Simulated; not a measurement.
TlInTe₂ (I4/mcm, No. 140) was calculated with r²SCAN+SOC (PAW).

Run with plane-wave cutoff 560 eV, 6×6×6 k mesh, Fermi–Dirac smearing 0.01 eV, PAW data made under PBE.

Cell (measured lattice):

```
CELL_PARAMETERS angstrom
     -4.24700     4.24700     3.59050
      4.24700    -4.24700     3.59050
      4.24700     4.24700    -3.59050
ATOMIC_POSITIONS crystal
  Tl 0.25000 0.25000 0.00000
  Tl 0.75000 0.75000 0.00000
  In 0.75000 0.25000 0.50000
  In 0.25000 0.75000 0.50000
  Te 0.68130 0.18130 0.86260
  Te 0.18130 0.31870 0.50000
  Te 0.31870 0.81870 0.13740
  Te 0.81870 0.68130 0.50000
```

Task: Estimate the band gap, smallest direct gap on the k points sampled and direct gap at Γ that the calculation returns.

Result: 
band gap: 0.67 eV (indirect)
smallest direct gap on the k points sampled: 0.71 eV
direct gap at Γ: 2.67 eV

Measured, for comparison: band gap 0.75 ± 0.05 eV (temperature not stated, midpoint of the printed range, thermal gap, spread of authors; as tabulated in arXiv:0804.1639).

Note: cell and atoms aren't relaxed at this level (pressure 1.2 GPa).

The computed numbers hold no vibrational or temperature effects.
